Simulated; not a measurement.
**Al₂HCl (singlet): correlated methods under varied settings at a displaced geometry (v2)**

What do other methods and options give for Al₂HCl (singlet) at this geometry, and how long do they take?

Program: an electronic-structure code, Gaussian basis. Level of theory: the settings change from run to run. These are calculated values, not measurements.

15 further runs of the same task are left out: 6 that didn't finish, 9 set aside as unsound or not needed.

**1. What is computed**

The geometry is a PBE0/def2-TZVP stationary point (not a proven minimum) with its atoms shifted at random (size 0.100 Å).

4 atoms, charge 0, spin multiplicity 1.

Atoms are counted from 1 here; the program's logs count them from 0.

Bond lengths: Al1–Al2 2.652 Å, Al1–H4 1.761 Å, Al2–Cl3 2.127 Å, Al2–H4 1.866 Å. Angles: Al2–Al1–H4 44.6°, Al1–Al2–Cl3 148.5°, Al1–Al2–H4 41.5°, Cl3–Al2–H4 107.1°, Al1–H4–Al2 93.9°.

As a file:

```
Al    0.0839    0.1741    2.5878
Al   -0.0810   -0.4524    0.0164
Cl   -0.0044    0.1812   -2.0125
H     0.0787    1.0760    1.0747
```

**2. MP2 on RHF/cc-pVDZ**

The input, in.yaml:

```yaml
crystal:
  periodic: [false, false, false]
  atoms:
    - {symbol: Al, position_ang: [0.083856, 0.174101, 2.587796]}
    - {symbol: Al, position_ang: [-0.081018, -0.452427, 0.016363]}
    - {symbol: Cl, position_ang: [-0.004398, 0.181230, -2.012452]}
    - {symbol: H, position_ang: [0.078711, 1.075983, 1.074723]}
basis:
  gaussian: {orbitals: cc-pVDZ}
magnetization: {spin_polarized: false}
correlation: {method: mp2, electrons: all}
scf: {lower_state_search: off}
output: {forces: true}
```

Started as:

```bash
$ dft run in.yaml --threads 1 --pin off --events-out ev --progress --plain --max-ram 2393MiB
```

The program printed:

```text
Functional definition: HF
  name "HF"
  cite "Fock, Z. Phys. 61, 126 (1930) doi:10.1007/BF01340294"
  parent pbe
  exchange = exact_x
  correlation = 0
these checks for a lower state are left out or cut short: starts, cluster_reference, orbital_swaps, neighbouring_geometries, increment
600 factors; integrals over basis functions are off by at most 1.1e-3 eV
mean field evaluation 1: about -25684.8778 eV, gradient 1.3e1 eV
mean field evaluation 2: about -25684.8817 eV, gradient 1.3e1 eV
mean field evaluation 4: about -25685.8570 eV, gradient 1.4e0 eV
mean field evaluation 8: about -25685.8850 eV, gradient 5.3e-4 eV
mean field -25685.88496071 eV, -943.9388617879 hartree, gradient 1.6e-6 eV, S^2 0.000000; 0 other end points of the search recorded, 0 dependent functions left out; unrestricted orbitals would lower it
reference -25685.88496071 eV, -943.9388617879 hartree; 22, 22 occupied and 37, 37 virtual orbitals, 600 factors
second order -7.09596210 eV of doubles, -0.00000000 eV of singles
the calculation of the forces begins
Total energy: -25692.98092281 eV, -944.1996335854 hartree
Atom 0 at     0.083856     0.174101     2.587796 Å, force     0.001044    -0.154267     0.390431 eV/Å
Atom 1 at    -0.081018    -0.452427     0.016363 Å, force    -0.042431    -0.411757     0.188586 eV/Å
Atom 2 at    -0.004398     0.181230    -2.012452 Å, force     0.013599     0.159226    -0.392476 eV/Å
Atom 3 at     0.078711     1.075983     1.074723 Å, force     0.027789     0.406797    -0.186541 eV/Å
Dipole moment:    -0.007865     0.030039     0.308078 e Å
Checks for a lower state left out: starts, cluster_reference, orbital_swaps, neighbouring_geometries, increment
```

Run time: 2.5 s. Hardware: 1 thread of Intel Xeon Platinum 8259CL at 2.50GHz, shared host.

**3. BCCD(T) on RHF/6-31G**

in.yaml, as its differences from that of step 2:

```diff
@@ -8,6 +8,4 @@
 basis:
-  gaussian: {orbitals: cc-pVDZ}
+  gaussian: {orbitals: 6-31G}
 magnetization: {spin_polarized: false}
-correlation: {method: mp2, electrons: all}
-scf: {lower_state_search: off}
-output: {forces: true}
+correlation: {method: bccd_t, electrons: all}
```

Launched as before.

The program printed (excerpt; [...] marks lines left out):

```text
Functional definition: HF
  name "HF"
  cite "Fock, Z. Phys. 61, 126 (1930) doi:10.1007/BF01340294"
  parent pbe
[...]
448 factors; integrals over basis functions are off by at most 1.4e-4 eV
[...]
mean field -25683.08989397 eV, -943.8361449797 hartree, gradient 3.0e-6 eV, S^2 0.000000; 0 other end points of the search recorded, 0 dependent functions left out; unrestricted orbitals would lower it
reference -25683.08989397 eV, -943.8361449797 hartree; 22, 22 occupied and 19, 19 virtual orbitals, 448 factors
second order -3.11737257 eV of doubles, -0.00000000 eV of singles
cycle   1  -3.60495925 eV  change   -4.9e-1 eV  update   9.3e-2
[...]
cycle  10  -3.90081071 eV  change    2.8e-5 eV  update   2.4e-5
perturbative correction -0.12215580 eV, -0.0044891428 hartree
Total energy: -25687.11286047 eV, -943.9839862719 hartree
```

It took 2.1 s on 1 thread of Intel Xeon Platinum 8259CL at 2.50GHz, shared host.

From the report: correlation -4.0230 eV; largest double amplitude 0.10.

**4. CCSD/6-31G**

in.yaml, as its differences from that of step 3:

```diff
@@ -9,3 +9,6 @@
   gaussian: {orbitals: 6-31G}
-magnetization: {spin_polarized: false}
-correlation: {method: bccd_t, electrons: all}
+magnetization: {spin_polarized: true, initial_magnetization: 0}
+hamiltonian: {xc: {name: PBE0}}
+correlation: {method: ccsd, electrons: outside_noble_gas}
+accuracy: high
+output: {forces: true}
```

The command is unchanged.

The program printed (excerpt; [...] marks lines left out):

```text
Functional definition: PBE0
  name "PBE0"
  cite "Adamo & Barone, J. Chem. Phys. 110, 6158 (1999) doi:10.1063/1.478522"
  cite "Perdew, Burke & Ernzerhof, Phys. Rev. Lett. 77, 3865 (1996) doi:10.1103/PhysRevLett.77.3865"
  parent pbe
[...]
882 factors; integrals over basis functions are off by at most 4.0e-9 eV
[...]
mean field -25720.27353884 eV, -945.2026187246 hartree, gradient 4.3e-8 eV, S^2 0.000000; 4 other end points of the search recorded, 0 dependent functions left out
15 core orbitals not correlated: weight in the atoms' cores, before any rotation towards them, 1.000 or more for the frozen orbitals, at most 0.000 for the correlated occupied ones
reference -25682.75389306 eV, -943.8237971743 hartree; 7, 7 occupied and 19, 19 virtual orbitals, 882 factors
second order -3.06789467 eV of doubles, -0.18852115 eV of singles
cycle   1  -3.61845118 eV  change   -3.7e-1 eV  update   9.0e-2
[...]
cycle  26  -3.90126145 eV  change  -3.0e-10 eV  update   1.2e-9
[...]
Total energy: -25686.65515452 eV, -943.9671658883 hartree
Atom 0 at     0.083856     0.174101     2.587796 Å, force     0.043637    -0.159480     1.232833 eV/Å
Atom 1 at    -0.081018    -0.452427     0.016363 Å, force    -0.163320    -1.230886     1.085456 eV/Å
Atom 2 at    -0.004398     0.181230    -2.012452 Å, force     0.078285     0.668626    -1.976124 eV/Å
Atom 3 at     0.078711     1.075983     1.074723 Å, force     0.041398     0.721740    -0.342166 eV/Å
Dipole moment:    -0.002220     0.006595     0.688446 e Å
```

Wall time 19 s (1 thread of Intel Xeon Platinum 8259CL at 2.50GHz, shared host).

From the report: ⟨S²⟩ of the determinant 0.000 (pure singlet: 0.00); correlation -3.9013 eV; T1 0.015; largest double amplitude 0.10. The orbitals are Kohn-Sham ones, so correlation energy and T1 don't compare with those on Hartree-Fock orbitals.

**5. BCCD(T) on UHF/6-31G***

in.yaml, as its differences from that of step 4:

```diff
@@ -8,7 +8,4 @@
 basis:
-  gaussian: {orbitals: 6-31G}
+  gaussian: {orbitals: "6-31G*"}
 magnetization: {spin_polarized: true, initial_magnetization: 0}
-hamiltonian: {xc: {name: PBE0}}
-correlation: {method: ccsd, electrons: outside_noble_gas}
-accuracy: high
-output: {forces: true}
+correlation: {method: bccd_t, electrons: outside_noble_gas}
```

The command is unchanged.

The program printed (excerpt; [...] marks lines left out):

```text
Functional definition: HF
  name "HF"
  cite "Fock, Z. Phys. 61, 126 (1930) doi:10.1007/BF01340294"
  parent pbe
[...]
526 factors; integrals over basis functions are off by at most 8.2e-4 eV
[...]
mean field -25684.47788542 eV, -943.8871527249 hartree, gradient 2.4e-6 eV, S^2 0.239799; 11 other end points of the search recorded, 0 dependent functions left out
determinant -25684.47788542 eV, -943.8871527249 hartree, with singles and doubles -25691.64468464 eV, -944.1505277385 hartree
determinant -25682.96549437 eV, -943.8315733787 hartree, with singles and doubles -25689.79516398 eV, -944.0825591076 hartree
determinant -25682.05497557 eV, -943.7981124302 hartree, with singles and doubles -25689.23472408 eV, -944.0619633211 hartree
determinant -25681.03173934 eV, -943.7605091924 hartree, with singles and doubles -25688.34845701 eV, -944.0293936070 hartree
15 core orbitals not correlated: weight in the atoms' cores, before any rotation towards them, 1.000 or more for the frozen orbitals, at most 0.000 for the correlated occupied ones
reference -25684.47788542 eV, -943.8871527249 hartree; 7, 7 occupied and 37, 37 virtual orbitals, 526 factors
second order -5.97110929 eV of doubles, -0.00000000 eV of singles
cycle   1  -7.19848431 eV  change   -3.2e-2 eV  update   2.4e-2
[...]
cycle  13  -7.17158408 eV  change   -3.9e-6 eV  update   1.6e-5
perturbative correction -0.23511352 eV, -0.0086402626 hartree
Total energy: -25691.88458303 eV, -944.1593438414 hartree
```

It took 18 s on 1 thread of Intel Xeon Platinum 8259CL at 2.50GHz, shared host.

From the report: ⟨S²⟩ of the determinant 0.240 (pure singlet: 0.00); correlation -7.4067 eV; largest double amplitude 0.10.

**6. BCCD on RHF/6-31++G****

in.yaml, as its differences from that of step 5:

```diff
@@ -8,4 +8,5 @@
 basis:
-  gaussian: {orbitals: "6-31G*"}
-magnetization: {spin_polarized: true, initial_magnetization: 0}
-correlation: {method: bccd_t, electrons: outside_noble_gas}
+  gaussian: {orbitals: "6-31++G**", fitting: {mean_field: def2-universal-jkfit}}
+magnetization: {spin_polarized: false}
+correlation: {method: bccd, electrons: outside_noble_gas}
+scf: {omitted_lower_state_checks: [cluster_reference]}
```

Launched as before.

The program printed (excerpt; [...] marks lines left out):

```text
Functional definition: HF
  name "HF"
  cite "Fock, Z. Phys. 61, 126 (1930) doi:10.1007/BF01340294"
  parent pbe
[...]
402 factors; integrals over basis functions are off by at most 3.6e-1 eV
[...]
mean field -25684.54883545 eV, -943.8897600904 hartree, gradient 1.3e-6 eV, S^2 0.000000; 0 other end points of the search recorded, 0 dependent functions left out; unrestricted orbitals would lower it
15 core orbitals not correlated: weight in the atoms' cores, before any rotation towards them, 1.000 or more for the frozen orbitals, at most 0.000 for the correlated occupied ones
reference -25684.54883545 eV, -943.8897600904 hartree; 7, 7 occupied and 53, 53 virtual orbitals, 402 factors
second order -6.39235457 eV of doubles, -0.00000000 eV of singles
cycle   1  -7.14145980 eV  change   -7.5e-1 eV  update   9.1e-2
[...]
cycle  11  -7.46913711 eV  change    3.8e-6 eV  update   1.0e-5
Total energy: -25692.01797256 eV, -944.1642458165 hartree
Checks for a lower state left out: cluster_reference
```

It took 2.1 s on 1 thread of Intel Xeon Platinum 8259CL at 2.50GHz, shared host.

From the report: correlation -7.4691 eV; largest double amplitude 0.07.

**7. CCSD(T) on UHF/cc-pVDZ**

The input, in.yaml:

```yaml
crystal:
  periodic: [false, false, false]
  atoms:
    - {symbol: Al, position_ang: [0.083856, 0.174101, 2.587796]}
    - {symbol: Al, position_ang: [-0.081018, -0.452427, 0.016363]}
    - {symbol: Cl, position_ang: [-0.004398, 0.181230, -2.012452]}
    - {symbol: H, position_ang: [0.078711, 1.075983, 1.074723]}
basis:
  gaussian: {orbitals: cc-pVDZ}
magnetization: {spin_polarized: true, initial_magnetization: 0}
correlation: {method: ccsd_t, electrons: outside_noble_gas}
accuracy: high
output: {forces: true}
```

Same command.

The program printed (excerpt; [...] marks lines left out):

```text
Functional definition: HF
  name "HF"
  cite "Fock, Z. Phys. 61, 126 (1930) doi:10.1007/BF01340294"
  parent pbe
[...]
1261 factors; integrals over basis functions are off by at most 3.9e-9 eV
[...]
mean field -25685.90838144 eV, -943.9397224839 hartree, gradient 1.9e-8 eV, S^2 0.283713; 11 other end points of the search recorded, 0 dependent functions left out
determinant -25685.90838144 eV, -943.9397224839 hartree, with singles and doubles -25693.60696056 eV, -944.2226400484 hartree
determinant -25684.50424273 eV, -943.8881213380 hartree, with singles and doubles -25691.83612418 eV, -944.1575630115 hartree
determinant -25683.60728751 eV, -943.8551588418 hartree, with singles and doubles -25691.20898539 eV, -944.1345160861 hartree
determinant -25685.88503520 eV, -943.9388645254 hartree, with singles and doubles -25693.62901104 eV, -944.2234503886 hartree
[...]
15 core orbitals not correlated: weight in the atoms' cores, before any rotation towards them, 1.000 or more for the frozen orbitals, at most 0.000 for the correlated occupied ones
reference -25685.88503520 eV, -943.9388645254 hartree; 7, 7 occupied and 37, 37 virtual orbitals, 1261 factors
second order -6.63456296 eV of doubles, -0.00000000 eV of singles
cycle   1  -7.74381194 eV  change    5.1e-6 eV  update   2.8e-6
[...]
cycle  16  -7.74380815 eV  change  -1.2e-10 eV  update   1.3e-9
perturbative correction -0.22411664 eV, -0.0082361344 hartree
[...]
Total energy: -25693.85295998 eV, -944.2316803603 hartree
Atom 0 at     0.083856     0.174101     2.587796 Å, force     0.008819    -0.132173     0.477122 eV/Å
Atom 1 at    -0.081018    -0.452427     0.016363 Å, force    -0.059570    -0.514079     0.209666 eV/Å
Atom 2 at    -0.004398     0.181230    -2.012452 Å, force     0.021455     0.211005    -0.495609 eV/Å
Atom 3 at     0.078711     1.075983     1.074723 Å, force     0.029296     0.435247    -0.191179 eV/Å
Dipole moment:    -0.005082     0.037691     0.311134 e Å
```

It took 57 s on 1 thread of Intel Xeon Platinum 8259CL at 2.50GHz, shared host; peak memory 0.37 GiB.

From the report: ⟨S²⟩ of the determinant 0.000 (pure singlet: 0.00); correlation -7.9679 eV; T1 0.015; largest double amplitude 0.10.

**8. The runs in one table**

| level | correlated | functions | energy (eV) | time |
| --- | --- | --- | --- | --- |
| MP2 on RHF/cc-pVDZ | all | 59 | -25692.9809 | 2.5 s |
| BCCD(T) on RHF/6-31G | all | 41 | -25687.1129 | 2.1 s |
| CCSD/6-31G (on PBE0 orbitals) | outside noble gas | 41 | -25686.6552 | 19 s |
| BCCD(T) on UHF/6-31G* | outside noble gas | 59 | -25691.8846 | 18 s |
| BCCD on RHF/6-31++G** | outside noble gas | 75 | -25692.0180 | 2.1 s |
| CCSD(T) on UHF/cc-pVDZ | outside noble gas | 59 | -25693.8530 | 57 s |

**9. Results**

```
quantity                         value
    runs                             6
quickest  BCCD on RHF/6-31++G**, 2.1 s
 slowest  CCSD(T) on UHF/cc-pVDZ, 57 s
```

What this shows: Total energies in different bases, with other cores or another treatment of relativity can't be set against each other. CCSD(T) on UHF/cc-pVDZ took 27 times as long as BCCD on RHF/6-31++G**; the jobs differ in more than the method.
